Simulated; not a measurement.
**AlO₂ (doublet): PBE, BLYP, r2SCAN, B97M-V, PBE0, B3LYP, wB97M-V over vertical spin and charge gaps, def2-QZVPP**

Aim: run AlO₂ (doublet) with these functionals over vertical spin and charge gaps, and hold them against the top wave-function level at the same points.

Computed with an electronic-structure code, Gaussian basis. Level: def2-QZVPP, all electrons in the functionals.

Plan: PBE, BLYP, r2SCAN, B97M-V, PBE0, B3LYP, wB97M-V, at charge 0, doublet; charge 0, quartet; charge 1, singlet; charge 1, triplet.

2 further runs of the same task are left out: 2 set aside as unsound or not needed.

## Step 1: The geometry

The geometry is a PBE0/def2-TZVP stationary point (not a proven minimum).

3 atoms, charge 0, spin multiplicity 2.

Atoms are counted from 1 here; the program's logs count them from 0.

Bond lengths: Al1–O2 1.646 Å, Al1–O3 1.646 Å. Angles: O2–Al1–O3 180.0°.

No dispersion term is added; B97M-V, wB97M-V hold VV10 nonlocal correlation. B3LYP takes the VWN-RPA correlation.

The geometry shown and the zero of energy belong to the point charge 0, doublet. The yardstick, UCCSD(T), and other wave-function levels (R restricted, U unrestricted, valence and pair active spaces) come from earlier runs.

## Step 2: PBE, charge 0, doublet

The input, in.yaml:

```yaml
crystal:
  periodic: [false, false, false]
  atoms:
    - {symbol: Al, position_ang: [0.000000, 0.000000, 0.000000]}
    - {symbol: O, position_ang: [0.000000, 0.000000, -1.645900]}
    - {symbol: O, position_ang: [0.000000, 0.000000, 1.645900]}
basis:
  gaussian: {orbitals: "def2-QZVPP.json"}
magnetization: {spin_polarized: true, initial_magnetization: 1}
hamiltonian: {xc: {name: PBE}}
output: {orbitals: {seedname: orbitals}}
```

Started as:

```
$ dft run in.yaml --threads 1 --pin off --events-out ev --progress --plain --max-ram 2393MiB
```

The log of the run:

```text
Functional definition: PBE
  name "PBE"
  cite "Perdew, Burke & Ernzerhof, Phys. Rev. Lett. 77, 3865 (1996) doi:10.1103/PhysRevLett.77.3865"
  parent pbe
  parameter kappa = 0.804
  parameter beta = 0.06672455060314922
  exchange = pbe_x(kappa = kappa, mu = beta*pi^2/3)
  correlation = pbe_c(beta = beta)
702 factors; their error is unknown
mean field evaluation 1: about -10671.3198 eV, gradient 6.0e1 eV
mean field evaluation 2: about -10568.4448 eV, gradient 1.5e2 eV
mean field evaluation 4: about -10684.1802 eV, gradient 4.1e0 eV
mean field evaluation 8: about -10684.2418 eV, gradient 1.0e-1 eV
mean field evaluation 16: about -10684.2328 eV, gradient 7.7e-4 eV
mean field evaluation 32: about -10683.6805 eV, gradient 3.3e0 eV
mean field evaluation 64: about -10683.3901 eV, gradient 8.1e-1 eV
mean field -10684.23281136 eV, -392.6383137845 hartree, gradient 2.8e-5 eV, S^2 0.762340; 11 other end points of the search recorded, 0 dependent functions left out
reference -10684.23285779 eV, -392.6383154907 hartree; 15, 14 occupied and 169, 170 virtual orbitals, 702 factors
Total energy: -10684.23285779 eV, -392.6383154907 hartree
```

Wall time 32 s (1 thread of Arm Neoverse N1, shared host); peak memory 0.35 GiB.

From the report: ⟨S²⟩ of the determinant 0.762 (pure doublet: 0.75).

## Step 3: PBE, charge 0, quartet

in.yaml: that of step 2 with these lines changed.

```diff
@@ -8,3 +8,3 @@
   gaussian: {orbitals: "def2-QZVPP.json"}
-magnetization: {spin_polarized: true, initial_magnetization: 1}
+magnetization: {spin_polarized: true, initial_magnetization: 3}
 hamiltonian: {xc: {name: PBE}}
```

Launched as before.

The log of the run (excerpt; [...] marks lines left out):

```text
Functional definition: PBE
  name "PBE"
  cite "Perdew, Burke & Ernzerhof, Phys. Rev. Lett. 77, 3865 (1996) doi:10.1103/PhysRevLett.77.3865"
  parent pbe
[...]
702 factors; their error is unknown
[...]
mean field -10680.64486436 eV, -392.5064591642 hartree, gradient 6.8e-6 eV, S^2 3.753863; 19 other end points of the search recorded, 0 dependent functions left out
reference -10680.64490647 eV, -392.5064607118 hartree; 16, 13 occupied and 168, 171 virtual orbitals, 702 factors
Total energy: -10680.64490647 eV, -392.5064607118 hartree
```

Wall time 72 s (1 thread of Arm Neoverse N1, shared host); peak memory 0.39 GiB.

From the report: ⟨S²⟩ of the determinant 3.754 (pure quartet: 3.75).

From charge 0, doublet: +82.7 kcal/mol.

## Step 4: PBE, charge 1, singlet

in.yaml: that of step 3 with these lines changed.

```diff
@@ -8,3 +8,4 @@
   gaussian: {orbitals: "def2-QZVPP.json"}
-magnetization: {spin_polarized: true, initial_magnetization: 3}
+total_charge: 1
+magnetization: {spin_polarized: true, initial_magnetization: 0}
 hamiltonian: {xc: {name: PBE}}
```

The command is unchanged.

The log of the run (excerpt; [...] marks lines left out):

```text
Functional definition: PBE
  name "PBE"
  cite "Perdew, Burke & Ernzerhof, Phys. Rev. Lett. 77, 3865 (1996) doi:10.1103/PhysRevLett.77.3865"
  parent pbe
[...]
702 factors; their error is unknown
[...]
mean field -10673.17198984 eV, -392.2318360910 hartree, gradient 3.3e-6 eV, S^2 1.005065; 21 other end points of the search recorded, 0 dependent functions left out
reference -10673.17202032 eV, -392.2318372109 hartree; 14, 14 occupied and 170, 170 virtual orbitals, 702 factors
Total energy: -10673.17202032 eV, -392.2318372109 hartree
```

Run time: 84 s. Hardware: 1 thread of Arm Neoverse N1, shared host; peak memory 0.4 GiB.

From the report: ⟨S²⟩ of the determinant 1.005 (pure singlet: 0.00). The determinant is far from a pure spin state, so its energy mixes those of several spin states (harmless only where they are near-degenerate, as at dissociation).

From charge 0, doublet: +255.1 kcal/mol.

## Step 5: PBE, charge 1, triplet

in.yaml: that of step 4 with these lines changed.

```diff
@@ -9,3 +9,3 @@
 total_charge: 1
-magnetization: {spin_polarized: true, initial_magnetization: 0}
+magnetization: {spin_polarized: true, initial_magnetization: 2}
 hamiltonian: {xc: {name: PBE}}
```

The command is unchanged.

The log of the run (excerpt; [...] marks lines left out):

```text
Functional definition: PBE
  name "PBE"
  cite "Perdew, Burke & Ernzerhof, Phys. Rev. Lett. 77, 3865 (1996) doi:10.1103/PhysRevLett.77.3865"
  parent pbe
[...]
702 factors; their error is unknown
[...]
mean field -10673.21939328 eV, -392.2335781350 hartree, gradient 2.3e-6 eV, S^2 2.009505; 22 other end points of the search recorded, 0 dependent functions left out
reference -10673.21942387 eV, -392.2335792593 hartree; 15, 13 occupied and 169, 171 virtual orbitals, 702 factors
Total energy: -10673.21942387 eV, -392.2335792593 hartree
```

Run time: 69 s. Hardware: 1 thread of Arm Neoverse N1, shared host; peak memory 0.39 GiB.

From the report: ⟨S²⟩ of the determinant 2.010 (pure triplet: 2.00).

From charge 0, doublet: +254.0 kcal/mol.

## Step 6: BLYP, charge 0, doublet

The input, in.yaml:

```yaml
crystal:
  periodic: [false, false, false]
  atoms:
    - {symbol: Al, position_ang: [0.000000, 0.000000, 0.000000]}
    - {symbol: O, position_ang: [0.000000, 0.000000, -1.645900]}
    - {symbol: O, position_ang: [0.000000, 0.000000, 1.645900]}
basis:
  gaussian: {orbitals: "def2-QZVPP.json"}
magnetization: {spin_polarized: true, initial_magnetization: 1}
hamiltonian: {xc: {name: BLYP}}
```

The command is unchanged.

The log of the run (excerpt; [...] marks lines left out):

```text
Functional definition: BLYP
  name "BLYP"
  cite "Becke, Phys. Rev. A 38, 3098 (1988) doi:10.1103/PhysRevA.38.3098"
  cite "Lee, Yang & Parr, Phys. Rev. B 37, 785 (1988) doi:10.1103/PhysRevB.37.785"
[...]
702 factors; their error is unknown
[...]
mean field -10692.21049074 eV, -392.9314880940 hartree, gradient 6.7e-6 eV, S^2 0.762281; 11 other end points of the search recorded, 0 dependent functions left out
reference -10692.21078570 eV, -392.9314989338 hartree; 15, 14 occupied and 169, 170 virtual orbitals, 702 factors
Total energy: -10692.21078570 eV, -392.9314989338 hartree
```

It took 35 s on 1 thread of Arm Neoverse N1, shared host; peak memory 0.35 GiB.

From the report: ⟨S²⟩ of the determinant 0.762 (pure doublet: 0.75).

## Step 7: BLYP, charge 0, quartet

in.yaml: that of step 6 with these lines changed.

```diff
@@ -8,3 +8,3 @@
   gaussian: {orbitals: "def2-QZVPP.json"}
-magnetization: {spin_polarized: true, initial_magnetization: 1}
+magnetization: {spin_polarized: true, initial_magnetization: 3}
 hamiltonian: {xc: {name: BLYP}}
```

Same command.

The log of the run (excerpt; [...] marks lines left out):

```text
Functional definition: BLYP
  name "BLYP"
  cite "Becke, Phys. Rev. A 38, 3098 (1988) doi:10.1103/PhysRevA.38.3098"
  cite "Lee, Yang & Parr, Phys. Rev. B 37, 785 (1988) doi:10.1103/PhysRevB.37.785"
[...]
702 factors; their error is unknown
[...]
mean field -10688.57051921 eV, -392.7977216078 hartree, gradient 5.4e-6 eV, S^2 3.755281; 16 other end points of the search recorded, 0 dependent functions left out
reference -10688.57079737 eV, -392.7977318298 hartree; 16, 13 occupied and 168, 171 virtual orbitals, 702 factors
Total energy: -10688.57079737 eV, -392.7977318298 hartree
```

Run time: 64 s. Hardware: 1 thread of Arm Neoverse N1, shared host; peak memory 0.38 GiB.

From the report: ⟨S²⟩ of the determinant 3.755 (pure quartet: 3.75).

From charge 0, doublet: +83.9 kcal/mol.

## Step 8: BLYP, charge 1, singlet

in.yaml: that of step 7 with these lines changed.

```diff
@@ -8,3 +8,4 @@
   gaussian: {orbitals: "def2-QZVPP.json"}
-magnetization: {spin_polarized: true, initial_magnetization: 3}
+total_charge: 1
+magnetization: {spin_polarized: true, initial_magnetization: 0}
 hamiltonian: {xc: {name: BLYP}}
```

The command is unchanged.

The log of the run (excerpt; [...] marks lines left out):

```text
Functional definition: BLYP
  name "BLYP"
  cite "Becke, Phys. Rev. A 38, 3098 (1988) doi:10.1103/PhysRevA.38.3098"
  cite "Lee, Yang & Parr, Phys. Rev. B 37, 785 (1988) doi:10.1103/PhysRevB.37.785"
[...]
702 factors; their error is unknown
[...]
mean field -10681.19207090 eV, -392.5265686336 hartree, gradient 5.7e-6 eV, S^2 1.004907; 23 other end points of the search recorded, 0 dependent functions left out
reference -10681.19233135 eV, -392.5265782048 hartree; 14, 14 occupied and 170, 170 virtual orbitals, 702 factors
Total energy: -10681.19233135 eV, -392.5265782048 hartree
```

Run time: 1.8 min. Hardware: 1 thread of Arm Neoverse N1, shared host; peak memory 0.4 GiB.

From the report: ⟨S²⟩ of the determinant 1.005 (pure singlet: 0.00). The determinant is far from a pure spin state, so its energy mixes those of several spin states (harmless only where they are near-degenerate, as at dissociation).

From charge 0, doublet: +254.1 kcal/mol.

## Step 9: BLYP, charge 1, triplet

in.yaml: that of step 8 with these lines changed.

```diff
@@ -9,3 +9,3 @@
 total_charge: 1
-magnetization: {spin_polarized: true, initial_magnetization: 0}
+magnetization: {spin_polarized: true, initial_magnetization: 2}
 hamiltonian: {xc: {name: BLYP}}
```

Launched as before.

The log of the run (excerpt; [...] marks lines left out):

```text
Functional definition: BLYP
  name "BLYP"
  cite "Becke, Phys. Rev. A 38, 3098 (1988) doi:10.1103/PhysRevA.38.3098"
  cite "Lee, Yang & Parr, Phys. Rev. B 37, 785 (1988) doi:10.1103/PhysRevB.37.785"
[...]
702 factors; their error is unknown
[...]
mean field -10681.24917985 eV, -392.5286673487 hartree, gradient 8.7e-6 eV, S^2 2.010731; 23 other end points of the search recorded, 0 dependent functions left out
reference -10681.24944117 eV, -392.5286769519 hartree; 15, 13 occupied and 169, 171 virtual orbitals, 702 factors
Total energy: -10681.24944117 eV, -392.5286769519 hartree
```

It took 75 s on 1 thread of Arm Neoverse N1, shared host; peak memory 0.38 GiB.

From the report: ⟨S²⟩ of the determinant 2.011 (pure triplet: 2.00).

From charge 0, doublet: +252.8 kcal/mol.

## Step 10: r2SCAN, charge 0, doublet

in.yaml: that of step 9 with these lines changed.

```diff
@@ -8,4 +8,3 @@
   gaussian: {orbitals: "def2-QZVPP.json"}
-total_charge: 1
-magnetization: {spin_polarized: true, initial_magnetization: 2}
-hamiltonian: {xc: {name: BLYP}}
+magnetization: {spin_polarized: true, initial_magnetization: 1}
+hamiltonian: {xc: {name: r2SCAN}}
```

The command is unchanged.

The log of the run (excerpt; [...] marks lines left out):

```text
Functional definition: r2SCAN
  name "r2SCAN"
  cite "Furness, Kaplan, Ning, Perdew & Sun, J. Phys. Chem. Lett. 11, 8208 (2020) doi:10.1021/acs.jpclett.0c02405"
  cite "Furness, Kaplan, Ning, Perdew & Sun, J. Phys. Chem. Lett. 11, 9248 (2020) doi:10.1021/acs.jpclett.0c03077"
  parent r2scan
[...]
702 factors; their error is unknown
[...]
mean field -10689.14569059 eV, -392.8188587660 hartree, gradient 7.4e-6 eV, S^2 0.783240; 14 other end points of the search recorded, 0 dependent functions left out
reference -10689.14570842 eV, -392.8188594213 hartree; 15, 14 occupied and 169, 170 virtual orbitals, 702 factors
Total energy: -10689.14570842 eV, -392.8188594213 hartree
```

Run time: 94 s. Hardware: 1 thread of Arm Neoverse N1, shared host; peak memory 0.41 GiB.

From the report: ⟨S²⟩ of the determinant 0.783 (pure doublet: 0.75).

## Step 11: r2SCAN, charge 0, quartet

in.yaml: that of step 10 with these lines changed.

```diff
@@ -8,3 +8,3 @@
   gaussian: {orbitals: "def2-QZVPP.json"}
-magnetization: {spin_polarized: true, initial_magnetization: 1}
+magnetization: {spin_polarized: true, initial_magnetization: 3}
 hamiltonian: {xc: {name: r2SCAN}}
```

Launched as before.

The log of the run (excerpt; [...] marks lines left out):

```text
Functional definition: r2SCAN
  name "r2SCAN"
  cite "Furness, Kaplan, Ning, Perdew & Sun, J. Phys. Chem. Lett. 11, 8208 (2020) doi:10.1021/acs.jpclett.0c02405"
  cite "Furness, Kaplan, Ning, Perdew & Sun, J. Phys. Chem. Lett. 11, 9248 (2020) doi:10.1021/acs.jpclett.0c03077"
  parent r2scan
[...]
702 factors; their error is unknown
[...]
mean field -10685.99796381 eV, -392.7031819403 hartree, gradient 2.7e-6 eV, S^2 3.757531; 13 other end points of the search recorded, 0 dependent functions left out
reference -10685.99798072 eV, -392.7031825618 hartree; 16, 13 occupied and 168, 171 virtual orbitals, 702 factors
Total energy: -10685.99798072 eV, -392.7031825618 hartree
```

Wall time 2.2 min (1 thread of Arm Neoverse N1, shared host); peak memory 0.46 GiB.

From the report: ⟨S²⟩ of the determinant 3.758 (pure quartet: 3.75).

From charge 0, doublet: +72.6 kcal/mol.

## Step 12: r2SCAN, charge 1, singlet

in.yaml: that of step 11 with these lines changed.

```diff
@@ -8,3 +8,4 @@
   gaussian: {orbitals: "def2-QZVPP.json"}
-magnetization: {spin_polarized: true, initial_magnetization: 3}
+total_charge: 1
+magnetization: {spin_polarized: true, initial_magnetization: 0}
 hamiltonian: {xc: {name: r2SCAN}}
```

Launched as before.

The log of the run (excerpt; [...] marks lines left out):

```text
Functional definition: r2SCAN
  name "r2SCAN"
  cite "Furness, Kaplan, Ning, Perdew & Sun, J. Phys. Chem. Lett. 11, 8208 (2020) doi:10.1021/acs.jpclett.0c02405"
  cite "Furness, Kaplan, Ning, Perdew & Sun, J. Phys. Chem. Lett. 11, 9248 (2020) doi:10.1021/acs.jpclett.0c03077"
  parent r2scan
[...]
702 factors; their error is unknown
[...]
mean field -10678.57745675 eV, -392.4304833357 hartree, gradient 2.1e-6 eV, S^2 1.008359; 17 other end points of the search recorded, 0 dependent functions left out
reference -10678.57746666 eV, -392.4304837002 hartree; 14, 14 occupied and 170, 170 virtual orbitals, 702 factors
Total energy: -10678.57746666 eV, -392.4304837002 hartree
```

Run time: 2.7 min. Hardware: 1 thread of Arm Neoverse N1, shared host; peak memory 0.46 GiB.

From the report: ⟨S²⟩ of the determinant 1.008 (pure singlet: 0.00). The determinant is far from a pure spin state, so its energy mixes those of several spin states (harmless only where they are near-degenerate, as at dissociation).

From charge 0, doublet: +243.7 kcal/mol.

## Step 13: r2SCAN, charge 1, triplet

in.yaml: that of step 12 with these lines changed.

```diff
@@ -9,3 +9,3 @@
 total_charge: 1
-magnetization: {spin_polarized: true, initial_magnetization: 0}
+magnetization: {spin_polarized: true, initial_magnetization: 2}
 hamiltonian: {xc: {name: r2SCAN}}
```

The command is unchanged.

The log of the run (excerpt; [...] marks lines left out):

```text
Functional definition: r2SCAN
  name "r2SCAN"
  cite "Furness, Kaplan, Ning, Perdew & Sun, J. Phys. Chem. Lett. 11, 8208 (2020) doi:10.1021/acs.jpclett.0c02405"
  cite "Furness, Kaplan, Ning, Perdew & Sun, J. Phys. Chem. Lett. 11, 9248 (2020) doi:10.1021/acs.jpclett.0c03077"
  parent r2scan
[...]
702 factors; their error is unknown
[...]
mean field -10678.59415030 eV, -392.4310968124 hartree, gradient 2.5e-6 eV, S^2 2.010633; 13 other end points of the search recorded, 0 dependent functions left out
reference -10678.59416020 eV, -392.4310971762 hartree; 15, 13 occupied and 169, 171 virtual orbitals, 702 factors
Total energy: -10678.59416020 eV, -392.4310971762 hartree
```

Run time: 2.2 min. Hardware: 1 thread of Arm Neoverse N1, shared host; peak memory 0.45 GiB.

From the report: ⟨S²⟩ of the determinant 2.011 (pure triplet: 2.00).

From charge 0, doublet: +243.3 kcal/mol.

## Step 14: B97M-V, charge 0, doublet

in.yaml: that of step 13 with these lines changed.

```diff
@@ -8,4 +8,3 @@
   gaussian: {orbitals: "def2-QZVPP.json"}
-total_charge: 1
-magnetization: {spin_polarized: true, initial_magnetization: 2}
-hamiltonian: {xc: {name: r2SCAN}}
+magnetization: {spin_polarized: true, initial_magnetization: 1}
+hamiltonian: {xc: {name: B97M-V}}
```

Launched as before.

The log of the run (excerpt; [...] marks lines left out):

```text
Functional definition: B97M-V
  name "B97M-V"
  cite "Mardirossian & Head-Gordon, J. Chem. Phys. 142, 074111 (2015) doi:10.1063/1.4907719"
  cite "Becke, J. Chem. Phys. 107, 8554 (1997) doi:10.1063/1.475007"
  cite "Vydrov & Van Voorhis, J. Chem. Phys. 133, 244103 (2010) doi:10.1063/1.3521275"
  # Of w^i u^j: cxij and so on, Table III.
[...]
  gx(w, u) = cx00 + cx01*u + cx02*u^2 + (cx10 + cx11*u)*w
  gss(w, u) = css00 + css02*u^2 + css10*w + (css32*w^3 + css42*w^4)*u^2
  gos(w, u) = cos00 + cos01*u + cos03*u^3 + cos10*w + cos32*w^3*u^2
[...]
      + integral(e_c_pw_mod_opposite_spin*gos(b97_w_opposite, b97_u_opposite)) + vv10(b, c)
702 factors; their error is unknown
[...]
mean field -10688.83263700 eV, -392.8073542588 hartree, gradient 1.2e-5 eV, S^2 0.777422; 13 other end points of the search recorded, 0 dependent functions left out
reference -10688.83270654 eV, -392.8073568144 hartree; 15, 14 occupied and 169, 170 virtual orbitals, 702 factors
Total energy: -10688.83270654 eV, -392.8073568144 hartree
```

Wall time 2.2 min (1 thread of Arm Neoverse N1, shared host); peak memory 0.48 GiB.

From the report: ⟨S²⟩ of the determinant 0.777 (pure doublet: 0.75).

## Step 15: B97M-V, charge 0, quartet

in.yaml: that of step 14 with these lines changed.

```diff
@@ -8,3 +8,3 @@
   gaussian: {orbitals: "def2-QZVPP.json"}
-magnetization: {spin_polarized: true, initial_magnetization: 1}
+magnetization: {spin_polarized: true, initial_magnetization: 3}
 hamiltonian: {xc: {name: B97M-V}}
```

Same command.

The log of the run (excerpt; [...] marks lines left out):

```text
Functional definition: B97M-V
  name "B97M-V"
  cite "Mardirossian & Head-Gordon, J. Chem. Phys. 142, 074111 (2015) doi:10.1063/1.4907719"
  cite "Becke, J. Chem. Phys. 107, 8554 (1997) doi:10.1063/1.475007"
  cite "Vydrov & Van Voorhis, J. Chem. Phys. 133, 244103 (2010) doi:10.1063/1.3521275"
  # Of w^i u^j: cxij and so on, Table III.
[...]
  gx(w, u) = cx00 + cx01*u + cx02*u^2 + (cx10 + cx11*u)*w
  gss(w, u) = css00 + css02*u^2 + css10*w + (css32*w^3 + css42*w^4)*u^2
  gos(w, u) = cos00 + cos01*u + cos03*u^3 + cos10*w + cos32*w^3*u^2
[...]
      + integral(e_c_pw_mod_opposite_spin*gos(b97_w_opposite, b97_u_opposite)) + vv10(b, c)
702 factors; their error is unknown
[...]
mean field -10685.80080809 eV, -392.6959366014 hartree, gradient 7.3e-6 eV, S^2 3.757750; 13 other end points of the search recorded, 0 dependent functions left out
reference -10685.80086973 eV, -392.6959388666 hartree; 16, 13 occupied and 168, 171 virtual orbitals, 702 factors
Total energy: -10685.80086973 eV, -392.6959388666 hartree
```

Wall time 3.4 min (1 thread of Arm Neoverse N1, shared host); peak memory 0.52 GiB.

From the report: ⟨S²⟩ of the determinant 3.758 (pure quartet: 3.75).

From charge 0, doublet: +69.9 kcal/mol.

## Step 16: B97M-V, charge 1, singlet

in.yaml: that of step 15 with these lines changed.

```diff
@@ -8,3 +8,4 @@
   gaussian: {orbitals: "def2-QZVPP.json"}
-magnetization: {spin_polarized: true, initial_magnetization: 3}
+total_charge: 1
+magnetization: {spin_polarized: true, initial_magnetization: 0}
 hamiltonian: {xc: {name: B97M-V}}
```

Launched as before.

The log of the run (excerpt; [...] marks lines left out):

```text
Functional definition: B97M-V
  name "B97M-V"
  cite "Mardirossian & Head-Gordon, J. Chem. Phys. 142, 074111 (2015) doi:10.1063/1.4907719"
  cite "Becke, J. Chem. Phys. 107, 8554 (1997) doi:10.1063/1.475007"
  cite "Vydrov & Van Voorhis, J. Chem. Phys. 133, 244103 (2010) doi:10.1063/1.3521275"
  # Of w^i u^j: cxij and so on, Table III.
[...]
  gx(w, u) = cx00 + cx01*u + cx02*u^2 + (cx10 + cx11*u)*w
  gss(w, u) = css00 + css02*u^2 + css10*w + (css32*w^3 + css42*w^4)*u^2
  gos(w, u) = cos00 + cos01*u + cos03*u^3 + cos10*w + cos32*w^3*u^2
[...]
      + integral(e_c_pw_mod_opposite_spin*gos(b97_w_opposite, b97_u_opposite)) + vv10(b, c)
702 factors; their error is unknown
[...]
mean field -10678.38260613 eV, -392.4233227076 hartree, gradient 2.0e-6 eV, S^2 1.010536; 15 other end points of the search recorded, 0 dependent functions left out
reference -10678.38264907 eV, -392.4233242855 hartree; 14, 14 occupied and 170, 170 virtual orbitals, 702 factors
Total energy: -10678.38264907 eV, -392.4233242855 hartree
```

Wall time 4.5 min (1 thread of Arm Neoverse N1, shared host); peak memory 0.52 GiB.

From the report: ⟨S²⟩ of the determinant 1.011 (pure singlet: 0.00). The determinant is far from a pure spin state, so its energy mixes those of several spin states (harmless only where they are near-degenerate, as at dissociation).

From charge 0, doublet: +241.0 kcal/mol.

(Part 1 of 2 ends here.)
